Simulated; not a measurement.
# SF+ (triplet): wave-function methods side by side at distance F1–S2 = 1.362 Å, 6-31G

How much of the correlation energy of SF+ (triplet) does each wave-function method recover here?

Program: an electronic-structure code, Gaussian basis. Level of theory: 6-31G, core rule «outside noble gas», up to 6 orbitals frozen. These are calculated values, not measurements.

To be run: UHF; CCSD(T) on ROHF; CCSD(T) on UHF; BCCD(T) on ROHF; CISD as a restricted active space (open shells left free, so some higher excitations enter); CCSDT(Q) on ROHF; CCSDT(Q) on UHF; CISDTQ; CCSDTQ on ROHF; CCSDTQ on UHF; CASSCF and MRCISD+Q, 4 electrons in 4 orbitals; CASSCF and NEVPT2, 4 electrons in 4 orbitals; CASSCF and MRCISD+Q, 12 electrons in 8 orbitals; CASSCF and NEVPT2, 12 electrons in 8 orbitals; Full CI.

23 further runs of the same task are left out: 7 for a known fault of the program, 11 that didn't finish, 5 set aside as unsound or not needed. Runs told in other sessions of the task aren't counted.

## Step 1: The geometry

The geometry derives from a PBE0/def2-TZVP stationary point (not a proven minimum). One bond is set to the value named and the two fragments are kept rigid.

2 atoms, charge 1, spin multiplicity 3.

Atoms are counted from 1 here; the program's logs count them from 0.

Bond lengths: F1–S2 1.362 Å.

As a file:

| atom | x (Å) | y (Å) | z (Å) |
| --- | --- | --- | --- |
| F1 | 0.00000 | 0.00000 | 0.00000 |
| S2 | 0.00000 | 0.00000 | 1.36200 |

In the tables R marks a restricted open-shell determinant and U an unrestricted one; 'pair' is the active space of 4 electrons in 4 orbitals; 'valence' is the active space of 12 electrons in 8 orbitals; energies count from the table's Hartree-Fock row.

## Step 2: UHF

The input, in.yaml:

```yaml
crystal:
  periodic: [false, false, false]
  atoms:
    - {symbol: F, position_ang: [0.000000, 0.000000, 0.000000]}
    - {symbol: S, position_ang: [0.000000, 0.000000, 1.362000]}
basis:
  gaussian: {orbitals: 6-31G}
total_charge: 1
magnetization: {spin_polarized: true, initial_magnetization: 2}
hamiltonian: {xc: hf}
output: {orbitals: {seedname: orbitals}}
```

Run with:

```bash
> dft run in.yaml --threads 1 --pin off --events-out ev --progress --plain --max-ram 2393MiB
```

The program printed:

```text
Functional definition: HF
  name "HF"
  cite "Fock, Z. Phys. 61, 126 (1930) doi:10.1007/BF01340294"
  parent pbe
  exchange = exact_x
  correlation = 0
218 factors; integrals over basis functions are off by at most 1.8e-4 eV
mean field evaluation 1: about -13504.1012 eV, gradient 3.1e1 eV
mean field evaluation 2: about -13504.3092 eV, gradient 3.0e1 eV
mean field evaluation 4: about -13507.2976 eV, gradient 1.5e0 eV
mean field evaluation 8: about -13507.3474 eV, gradient 5.9e-2 eV
mean field evaluation 16: about -13507.3475 eV, gradient 2.4e-5 eV
mean field -13507.34747769 eV, -496.3858641960 hartree, gradient 2.4e-5 eV, S^2 2.010744; 0 other end points of the search recorded, 0 dependent functions left out
reference -13507.34747769 eV, -496.3858641960 hartree; 13, 11 occupied and 9, 11 virtual orbitals, 218 factors
Total energy: -13507.34747769 eV, -496.3858641960 hartree
```

Wall time 0.12 s (1 thread of Arm Neoverse V1, shared host).

From the report: ⟨S²⟩ of the determinant 2.011 (pure triplet: 2.00).

## Step 3: CCSD(T) on ROHF

The input, in.yaml:

```yaml
crystal:
  periodic: [false, false, false]
  atoms:
    - {symbol: F, position_ang: [0.000000, 0.000000, 0.000000]}
    - {symbol: S, position_ang: [0.000000, 0.000000, 1.362000]}
basis:
  gaussian: {orbitals: 6-31G}
total_charge: 1
magnetization: {spin_polarized: false, initial_magnetization: 2}
correlation: {method: ccsd_t, electrons: outside_noble_gas}
```

Same command.

The program printed, shortened:

```text
Functional definition: HF
  name "HF"
  cite "Fock, Z. Phys. 61, 126 (1930) doi:10.1007/BF01340294"
  parent pbe
[...]
218 factors; integrals over basis functions are off by at most 1.8e-4 eV
[...]
mean field -13507.22513101 eV, -496.3813680386 hartree, gradient 1.8e-6 eV, S^2 2.000000; 0 other end points of the search recorded, 0 dependent functions left out
[...]
6 core orbitals not correlated: weight in the atoms' cores, before any rotation towards them, 1.000 or more for the frozen orbitals, at most 0.000 for the correlated occupied ones
reference -13507.22513101 eV, -496.3813680386 hartree; 7, 5 occupied and 9, 11 virtual orbitals, 218 factors
second order -4.17441309 eV of doubles, -0.07156461 eV of singles
cycle   1  -4.12000895 eV  change    1.3e-1 eV  update   7.0e-2
[...]
cycle   9  -4.32009433 eV  change   -1.4e-6 eV  update   5.7e-6
perturbative correction -0.07296876 eV, -0.0026815524 hartree
Total energy: -13511.61819410 eV, -496.5428101293 hartree
```

It took 0.36 s on 1 thread of Arm Neoverse V1, shared host.

From the report: correlation -4.3931 eV; T1 0.022; largest double amplitude 0.04.

## Step 4: CCSD(T) on UHF

in.yaml: that of step 3 with these lines changed.

```diff
@@ -8,3 +8,3 @@
 total_charge: 1
-magnetization: {spin_polarized: false, initial_magnetization: 2}
+magnetization: {spin_polarized: true, initial_magnetization: 2}
 correlation: {method: ccsd_t, electrons: outside_noble_gas}
```

The command is unchanged.

The program printed, shortened:

```text
Functional definition: HF
  name "HF"
  cite "Fock, Z. Phys. 61, 126 (1930) doi:10.1007/BF01340294"
  parent pbe
[...]
218 factors; integrals over basis functions are off by at most 1.8e-4 eV
[...]
mean field -13507.34747769 eV, -496.3858641960 hartree, gradient 2.0e-6 eV, S^2 2.010744; 0 other end points of the search recorded, 0 dependent functions left out
6 core orbitals not correlated: weight in the atoms' cores, before any rotation towards them, 1.000 or more for the frozen orbitals, at most 0.000 for the correlated occupied ones
reference -13507.34747769 eV, -496.3858641960 hartree; 7, 5 occupied and 9, 11 virtual orbitals, 218 factors
second order -4.13021559 eV of doubles, -0.00000000 eV of singles
cycle   1  -4.00680816 eV  change    1.2e-1 eV  update   6.7e-2
[...]
cycle   9  -4.19944175 eV  change   -3.0e-6 eV  update   8.7e-6
perturbative correction -0.07098156 eV, -0.0026085244 hartree
Total energy: -13511.61790100 eV, -496.5427993583 hartree
```

Wall time 0.36 s (1 thread of Arm Neoverse V1, shared host).

From the report: ⟨S²⟩ of the determinant 2.011 (pure triplet: 2.00); correlation -4.2704 eV; T1 0.018; largest double amplitude 0.04.

## Step 5: BCCD(T) on ROHF

in.yaml: that of step 4 with these lines changed.

```diff
@@ -8,3 +8,3 @@
 total_charge: 1
-magnetization: {spin_polarized: true, initial_magnetization: 2}
-correlation: {method: ccsd_t, electrons: outside_noble_gas}
+magnetization: {spin_polarized: false, initial_magnetization: 2}
+correlation: {method: bccd_t, electrons: outside_noble_gas}
```

The command is unchanged.

The program printed, shortened:

```text
Functional definition: HF
  name "HF"
  cite "Fock, Z. Phys. 61, 126 (1930) doi:10.1007/BF01340294"
  parent pbe
[...]
218 factors; integrals over basis functions are off by at most 1.8e-4 eV
[...]
mean field -13507.22513101 eV, -496.3813680386 hartree, gradient 1.8e-6 eV, S^2 2.000000; 0 other end points of the search recorded, 0 dependent functions left out
[...]
6 core orbitals not correlated: weight in the atoms' cores, before any rotation towards them, 1.000 or more for the frozen orbitals, at most 0.000 for the correlated occupied ones
reference -13507.22513101 eV, -496.3813680386 hartree; 7, 5 occupied and 9, 11 virtual orbitals, 218 factors
second order -4.17441309 eV of doubles, -0.07156461 eV of singles
cycle   1  -4.12867370 eV  change    1.2e-1 eV  update   7.0e-2
[...]
cycle   9  -4.29768551 eV  change   -2.6e-6 eV  update   7.5e-6
perturbative correction -0.09719853 eV, -0.0035719800 hartree
Total energy: -13511.62001505 eV, -496.5428770482 hartree
```

Wall time 0.48 s (1 thread of Arm Neoverse V1, shared host).

From the report: correlation -4.3949 eV; largest double amplitude 0.04.

## Step 6: CISD as a restricted active space (open shells left free, so some higher excitations enter)

in.yaml: that of step 5 with these lines changed.

```diff
@@ -9,2 +9,2 @@
 magnetization: {spin_polarized: false, initial_magnetization: 2}
-correlation: {method: bccd_t, electrons: outside_noble_gas}
+correlation: {active_space: {ras: {orbitals: [5, 2, 9], electrons: 12, max_holes: 2, max_particles: 2}, fixed_orbitals: true}}
```

The command is unchanged.

The program printed:

```text
Functional definition: HF
  name "HF"
  cite "Fock, Z. Phys. 61, 126 (1930) doi:10.1007/BF01340294"
  parent pbe
  exchange = exact_x
  correlation = 0
218 factors; integrals over basis functions are off by at most 1.8e-4 eV
mean field evaluation 1: about -13503.7465 eV, gradient 4.3e1 eV
mean field evaluation 2: about -13503.9416 eV, gradient 4.3e1 eV
mean field evaluation 4: about -13507.1552 eV, gradient 3.7e0 eV
mean field evaluation 8: about -13507.2249 eV, gradient 2.2e-1 eV
mean field evaluation 16: about -13507.2251 eV, gradient 1.8e-6 eV
mean field -13507.22513101 eV, -496.3813680386 hartree, gradient 1.8e-6 eV, S^2 2.000000; 0 other end points of the search recorded, 0 dependent functions left out
reference -13507.22513101 eV, -496.3813680386 hartree; 13, 11 occupied and 9, 11 virtual orbitals, 218 factors
state -13511.36606744 eV, -496.5335446457 hartree
Total energy: -13511.36606744 eV, -496.5335446457 hartree
```

It took 0.84 s on 1 thread of Arm Neoverse V1, shared host.

From the report: 4,794 determinants.

## Step 7: CCSDT(Q) on ROHF

in.yaml: that of step 6 with these lines changed.

```diff
@@ -9,2 +9,2 @@
 magnetization: {spin_polarized: false, initial_magnetization: 2}
-correlation: {active_space: {ras: {orbitals: [5, 2, 9], electrons: 12, max_holes: 2, max_particles: 2}, fixed_orbitals: true}}
+correlation: {method: ccsdt_q, electrons: outside_noble_gas}
```

Same command.

The program printed, shortened:

```text
Functional definition: HF
  name "HF"
  cite "Fock, Z. Phys. 61, 126 (1930) doi:10.1007/BF01340294"
  parent pbe
[...]
395 factors; integrals over basis functions are off by at most 2.8e-8 eV
[...]
mean field -13507.22537369 eV, -496.3813769569 hartree, gradient 1.8e-6 eV, S^2 2.000000; 0 other end points of the search recorded, 0 dependent functions left out
[...]
6 core orbitals not correlated: weight in the atoms' cores, before any rotation towards them, 1.000 or more for the frozen orbitals, at most 0.000 for the correlated occupied ones
reference -13507.22537369 eV, -496.3813769569 hartree; 7, 5 occupied and 9, 11 virtual orbitals, 395 factors
second order -4.17447340 eV of doubles, -0.07156507 eV of singles
cycle   1  -4.12005510 eV  change    1.3e-1 eV  update   7.5e-2
[...]
cycle  13  -4.40162523 eV  change   -1.9e-7 eV  update   6.7e-7
perturbative correction -0.00954317 eV, -0.0003507050 hartree
Total energy: -13511.63654209 eV, -496.5434844057 hartree
```

Wall time 4.2 s (1 thread of Arm Neoverse V1, shared host).

From the report: correlation -4.4112 eV; T1 0.021; largest double amplitude 0.04.

## Step 8: CCSDT(Q) on UHF

in.yaml: that of step 7 with these lines changed.

```diff
@@ -8,3 +8,3 @@
 total_charge: 1
-magnetization: {spin_polarized: false, initial_magnetization: 2}
+magnetization: {spin_polarized: true, initial_magnetization: 2}
 correlation: {method: ccsdt_q, electrons: outside_noble_gas}
```

The command is unchanged.

The program printed, shortened:

```text
Functional definition: HF
  name "HF"
  cite "Fock, Z. Phys. 61, 126 (1930) doi:10.1007/BF01340294"
  parent pbe
[...]
395 factors; integrals over basis functions are off by at most 2.8e-8 eV
[...]
mean field -13507.34772128 eV, -496.3858731477 hartree, gradient 2.0e-6 eV, S^2 2.010744; 0 other end points of the search recorded, 0 dependent functions left out
6 core orbitals not correlated: weight in the atoms' cores, before any rotation towards them, 1.000 or more for the frozen orbitals, at most 0.000 for the correlated occupied ones
reference -13507.34772128 eV, -496.3858731477 hartree; 7, 5 occupied and 9, 11 virtual orbitals, 395 factors
second order -4.13027461 eV of doubles, -0.00000000 eV of singles
cycle   1  -4.00685213 eV  change    1.2e-1 eV  update   7.2e-2
[...]
cycle  13  -4.27956619 eV  change   -1.9e-7 eV  update   7.2e-7
perturbative correction -0.01087210 eV, -0.0003995423 hartree
Total energy: -13511.63815956 eV, -496.5435438467 hartree
```

Wall time 3.6 s (1 thread of Arm Neoverse V1, shared host).

From the report: ⟨S²⟩ of the determinant 2.011 (pure triplet: 2.00); correlation -4.2904 eV; T1 0.016; largest double amplitude 0.04.

## Step 9: CISDTQ

The input, in.yaml:

```yaml
crystal:
  periodic: [false, false, false]
  atoms:
    - {symbol: F, position_ang: [0.000000, 0.000000, 0.000000]}
    - {symbol: S, position_ang: [0.000000, 0.000000, 1.362000]}
basis:
  gaussian: {orbitals: 6-31G}
total_charge: 1
magnetization: {spin_polarized: false, initial_magnetization: 2}
correlation: {active_space: {ras: {orbitals: [5, 2, 9], electrons: 12, max_holes: 4, max_particles: 4}, fixed_orbitals: true}}
```

The command is unchanged.

The program printed:

```text
Functional definition: HF
  name "HF"
  cite "Fock, Z. Phys. 61, 126 (1930) doi:10.1007/BF01340294"
  parent pbe
  exchange = exact_x
  correlation = 0
218 factors; integrals over basis functions are off by at most 1.8e-4 eV
mean field evaluation 1: about -13503.7465 eV, gradient 4.3e1 eV
mean field evaluation 2: about -13503.9416 eV, gradient 4.3e1 eV
mean field evaluation 4: about -13507.1552 eV, gradient 3.7e0 eV
mean field evaluation 8: about -13507.2249 eV, gradient 2.2e-1 eV
mean field evaluation 16: about -13507.2251 eV, gradient 1.8e-6 eV
mean field -13507.22513101 eV, -496.3813680386 hartree, gradient 1.8e-6 eV, S^2 2.000000; 0 other end points of the search recorded, 0 dependent functions left out
reference -13507.22513101 eV, -496.3813680386 hartree; 13, 11 occupied and 9, 11 virtual orbitals, 218 factors
state -13511.62810401 eV, -496.5431743118 hartree
Total energy: -13511.62810401 eV, -496.5431743118 hartree
```

Run time: 15 s. Hardware: 1 thread of Arm Neoverse V1, shared host.

From the report: 530,804 determinants.

## Step 10: CCSDTQ on ROHF

in.yaml: that of step 9 with these lines changed.

```diff
@@ -9,2 +9,2 @@
 magnetization: {spin_polarized: false, initial_magnetization: 2}
-correlation: {active_space: {ras: {orbitals: [5, 2, 9], electrons: 12, max_holes: 4, max_particles: 4}, fixed_orbitals: true}}
+correlation: {method: ccsdtq, electrons: outside_noble_gas}
```

Same command.

The program printed, shortened:

```text
Functional definition: HF
  name "HF"
  cite "Fock, Z. Phys. 61, 126 (1930) doi:10.1007/BF01340294"
  parent pbe
[...]
395 factors; integrals over basis functions are off by at most 2.8e-8 eV
[...]
mean field -13507.22537369 eV, -496.3813769569 hartree, gradient 1.8e-6 eV, S^2 2.000000; 0 other end points of the search recorded, 0 dependent functions left out
[...]
6 core orbitals not correlated: weight in the atoms' cores, before any rotation towards them, 1.000 or more for the frozen orbitals, at most 0.000 for the correlated occupied ones
reference -13507.22537369 eV, -496.3813769569 hartree; 7, 5 occupied and 9, 11 virtual orbitals, 395 factors
second order -4.17447340 eV of doubles, -0.07156507 eV of singles
cycle   1  -4.12005510 eV  change    1.3e-1 eV  update   7.5e-2
[...]
cycle  14  -4.41107846 eV  change    4.8e-7 eV  update   6.2e-7
Total energy: -13511.63645215 eV, -496.5434811003 hartree
```

It took 51 s on 1 thread of Arm Neoverse V1, shared host; peak memory 0.6 GiB.

From the report: correlation -4.4111 eV; T1 0.021; largest double amplitude 0.04.

## Step 11: CCSDTQ on UHF

in.yaml: that of step 10 with these lines changed.

```diff
@@ -8,3 +8,3 @@
 total_charge: 1
-magnetization: {spin_polarized: false, initial_magnetization: 2}
+magnetization: {spin_polarized: true, initial_magnetization: 2}
 correlation: {method: ccsdtq, electrons: outside_noble_gas}
```

The command is unchanged.

The program printed, shortened:

```text
Functional definition: HF
  name "HF"
  cite "Fock, Z. Phys. 61, 126 (1930) doi:10.1007/BF01340294"
  parent pbe
[...]
395 factors; integrals over basis functions are off by at most 2.8e-8 eV
[...]
mean field -13507.34772128 eV, -496.3858731477 hartree, gradient 2.0e-6 eV, S^2 2.010744; 0 other end points of the search recorded, 0 dependent functions left out
6 core orbitals not correlated: weight in the atoms' cores, before any rotation towards them, 1.000 or more for the frozen orbitals, at most 0.000 for the correlated occupied ones
reference -13507.34772128 eV, -496.3858731477 hartree; 7, 5 occupied and 9, 11 virtual orbitals, 395 factors
second order -4.13027461 eV of doubles, -0.00000000 eV of singles
cycle   1  -4.00685213 eV  change    1.2e-1 eV  update   7.2e-2
[...]
cycle  14  -4.28900874 eV  change    3.2e-7 eV  update   7.9e-7
Total energy: -13511.63673001 eV, -496.5434913116 hartree
```

It took 51 s on 1 thread of Arm Neoverse V1, shared host; peak memory 0.61 GiB.

From the report: ⟨S²⟩ of the determinant 2.011 (pure triplet: 2.00); correlation -4.2890 eV; T1 0.016; largest double amplitude 0.04.

## Step 12: CASSCF and MRCISD+Q, 4 electrons in 4 orbitals

The input, in.yaml:

```yaml
crystal:
  periodic: [false, false, false]
  atoms:
    - {symbol: F, position_ang: [0.000000, 0.000000, 0.000000]}
    - {symbol: S, position_ang: [0.000000, 0.000000, 1.362000]}
basis:
  gaussian: {orbitals: 6-31G}
total_charge: 1
magnetization: {spin_polarized: false, initial_magnetization: 2}
correlation: {method: fic_mrcisd_q, electrons: outside_noble_gas, active_space: {window: {electrons: 4, orbitals: 4}}}
```

The command is unchanged.

The program printed, shortened:

```text
Functional definition: HF
  name "HF"
  cite "Fock, Z. Phys. 61, 126 (1930) doi:10.1007/BF01340294"
  parent pbe
[...]
218 factors; integrals over basis functions are off by at most 1.8e-4 eV
[...]
mean field -13507.22513101 eV, -496.3813680386 hartree, gradient 1.8e-6 eV, S^2 2.000000; 0 other end points of the search recorded, 0 dependent functions left out
reference -13507.22513101 eV, -496.3813680386 hartree; 13, 11 occupied and 9, 11 virtual orbitals, 218 factors
state -13507.74851701 eV, -496.4006021193 hartree
contracted CI cycle   1: correlation 0.00000000 eV, 0.0000000000 hartree, residual 2.00e1 eV
contracted CI cycle   2: correlation -3.39724899 eV, -0.1248465978 hartree, residual 3.92e0 eV
contracted CI cycle   3: correlation -3.62000421 eV, -0.1330327008 hartree, residual 1.40e0 eV
contracted CI cycle   4: correlation -3.64904909 eV, -0.1341000808 hartree, residual 4.97e-1 eV
contracted CI cycle   5: correlation -3.65277337 eV, -0.1342369453 hartree, residual 1.74e-1 eV
contracted CI cycle   6: correlation -3.65319414 eV, -0.1342524085 hartree, residual 5.86e-2 eV
contracted CI cycle   7: correlation -3.65323932 eV, -0.1342540687 hartree, residual 2.15e-2 eV
contracted CI cycle   8: correlation -3.65324558 eV, -0.1342542988 hartree, residual 7.09e-3 eV
contracted CI cycle   9: correlation -3.65324617 eV, -0.1342543206 hartree, residual 2.06e-3 eV
contracted CI cycle  10: correlation -3.65324623 eV, -0.1342543226 hartree, residual 6.46e-4 eV
state -13507.74851701 eV, -496.4006021193 hartree; corrected -13511.57874266 eV, -496.5413603159 hartree
Total energy: -13511.57874266 eV, -496.5413603159 hartree
```

Wall time 0.69 s (1 thread of Arm Neoverse V1, shared host).

From the report: 10 determinants; active occupations 1.98, 1.00, 1.00, 0.02.

## Step 13: CASSCF and NEVPT2, 4 electrons in 4 orbitals

in.yaml: that of step 12 with these lines changed.

```diff
@@ -9,2 +9,2 @@
 magnetization: {spin_polarized: false, initial_magnetization: 2}
-correlation: {method: fic_mrcisd_q, electrons: outside_noble_gas, active_space: {window: {electrons: 4, orbitals: 4}}}
+correlation: {method: sc_nevpt2, electrons: outside_noble_gas, active_space: {window: {electrons: 4, orbitals: 4}}}
```

Launched as before.

The program printed:

```text
Functional definition: HF
  name "HF"
  cite "Fock, Z. Phys. 61, 126 (1930) doi:10.1007/BF01340294"
  parent pbe
  exchange = exact_x
  correlation = 0
218 factors; integrals over basis functions are off by at most 1.8e-4 eV
mean field evaluation 1: about -13503.7465 eV, gradient 4.3e1 eV
mean field evaluation 2: about -13503.9416 eV, gradient 4.3e1 eV
mean field evaluation 4: about -13507.1552 eV, gradient 3.7e0 eV
mean field evaluation 8: about -13507.2249 eV, gradient 2.2e-1 eV
mean field evaluation 16: about -13507.2251 eV, gradient 1.8e-6 eV
mean field -13507.22513101 eV, -496.3813680386 hartree, gradient 1.8e-6 eV, S^2 2.000000; 0 other end points of the search recorded, 0 dependent functions left out
reference -13507.22513101 eV, -496.3813680386 hartree; 13, 11 occupied and 9, 11 virtual orbitals, 218 factors
state -13507.74851701 eV, -496.4006021193 hartree
state -13507.74851701 eV, -496.4006021193 hartree; corrected -13511.44584808 eV, -496.5364765300 hartree
Total energy: -13511.44584808 eV, -496.5364765300 hartree
```

Run time: 0.24 s. Hardware: 1 thread of Arm Neoverse V1, shared host.

From the report: 10 determinants; active occupations 1.98, 1.00, 1.00, 0.02.

[end of part 1 of 2]
